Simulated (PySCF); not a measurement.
# SVWN5/6-311+G(d,p) run of PF3 (phosphorus trifluoride)

What is the energy change on altering one bond length of PF3 (phosphorus trifluoride) at SVWN5/6-311+G**? Input form: a Python script.

The calculation is run with PySCF 2.14.0.

3 further runs of the same task are left out: 3 set aside as unsound or not needed. Runs told in other sessions of the task aren't counted.

**The experiment to reproduce.**

NIST CCCBDB quotes, for the gas: dipole moment 1.03 D.

The results are compared with them further down.

### Step 1. Starting point

The species is PF3 (4 atoms), meant as a singlet with charge 0. As SMILES, `FP(F)F`. The coordinates come from a PBE0-D4/def2-TZVP relaxation.

Bond lengths: F1–P2 1.572 Å, P2–F3 1.572 Å, P2–F4 1.572 Å. Angles: F1–P2–F3 97.6°, F1–P2–F4 97.6°, F3–P2–F4 97.6°.

### Step 2. The energy at SVWN5/6-311+G(d,p)

The input, run.py:

```python
# FP(F)F
from pyscf import gto, dft

system = gto.Mole()
system.atom = '''
F        0.834400      -0.663200       0.874500
P       -0.297500       0.314600       0.392300
F       -1.061900      -0.696500      -0.536900
F        0.525000       1.045200      -0.730000
'''
system.verbose = 3
system.max_memory = 1860
system.basis = '6-311+g**'
system.build()

ks = dft.RKS(system, xc='svwn')
ks.conv_tol = 1e-10
ks.grids.level = 5
ks.kernel()
if not ks.converged:
    ks = ks.newton().run(ks.mo_coeff, ks.mo_occ)

etot = ks.e_tot
print(f'total energy: {etot:.8f} hartree')
```

Started as:

```bash
$ OMP_NUM_THREADS=1 python run.py
```

What it wrote:

```text
converged SCF energy = -637.943905335261
total energy: -637.94390534 hartree
```

Wall time 7.5 s (1 thread of Arm Neoverse V2, shared host); peak memory 0.33 GiB.

### Step 3. The distorted shape

The input, input.xyz:

```xyz
4
F3P
F      0.423128    -1.028519     1.435680
P     -0.708772    -0.050719     0.953480
F     -1.473172    -1.061819     0.024280
F      0.525000     1.045200    -0.730000
```

The input, input.py:

```python
from pyscf import gto, dft

mol = gto.M(
    atom='input.xyz',
    verbose=4,
    max_memory=1860,
    charge=0,
    basis='6-311+g**',
)

ks = dft.RKS(mol, xc='svwn')
ks.grids.level = 5
ks.conv_tol = 1e-10
ks.kernel()
if not ks.converged:
    ks = ks.newton().run(ks.mo_coeff, ks.mo_occ)

etot = ks.e_tot
print('E(%s) = %.9f' % ('SVWN5', etot))
```

Started as:

```bash
$ OMP_NUM_THREADS=1 python input.py
```

What it wrote:

```text
PySCF version 2.14.0

[INPUT] num. atoms = 4
[INPUT] num. electrons = 42
[INPUT] charge = 0
[INPUT] spin (= nelec alpha-beta = 2S) = 0
[INPUT] symmetry False subgroup None
[INPUT] Mole.unit = angstrom
[INPUT] Symbol           X                Y                Z      unit          X                Y                Z       unit  Magmom
[INPUT]  1 F      0.423128000000  -1.028519000000   1.435680000000 AA    0.799596035635  -1.943619223912   2.713042002516 Bohr   0.0
[INPUT]  2 P     -0.708772000000  -0.050719000000   0.953480000000 AA   -1.339384964760  -0.095845019312   1.801816065250 Bohr   0.0
[INPUT]  3 F     -1.473172000000  -1.061819000000   0.024280000000 AA   -2.783891614378  -2.006547103860   0.045882550304 Bohr   0.0
[INPUT]  4 F      0.525000000000   1.045200000000  -0.730000000000 AA    0.992106215397   1.975141745395  -1.379500070932 Bohr   0.0

[... 72 lines left out ...]
converged SCF energy = -637.852783134315
E(SVWN5) = -637.852783134
```

Wall time 9.9 s (1 thread of Arm Neoverse V2, shared host); peak memory 0.33 GiB.

### Step 4. What came out

Level: SVWN5/6-311+G**.

```
                                                         quantity          value
                                        first shape: total energy  -637.94391 Eh
                                       first shape: dipole moment         1.24 D
                                         first shape: HOMO energy       -8.21 eV
                                         first shape: LUMO energy       -1.67 eV
                                       first shape: HOMO–LUMO gap        6.54 eV
                                    distorted shape: total energy  -637.85278 Eh
                                   distorted shape: dipole moment         4.74 D
                                     distorted shape: HOMO energy       -7.72 eV
                                     distorted shape: LUMO energy       -5.12 eV
                                   distorted shape: HOMO–LUMO gap        2.60 eV
energy change with the P2–F4 bond stretched from 1.572 to 2.357 Å       2.480 eV
```

In words: With the P2–F4 bond stretched from 1.572 to 2.357 Å the energy rises by 2.48 eV (57 kcal/mol). The first shape isn't relaxed at this level, so the change isn't measured from a minimum. A restricted reference can't describe the breaking bond well at this length. Mulliken charges (first shape) run from -0.18 on F3 to +0.55 on P2; in a basis this large or diffuse they mean little. Experiment gives 1.03 D for the dipole moment (NIST CCCBDB), so the computed value is 0.21 D (20 %) too high.
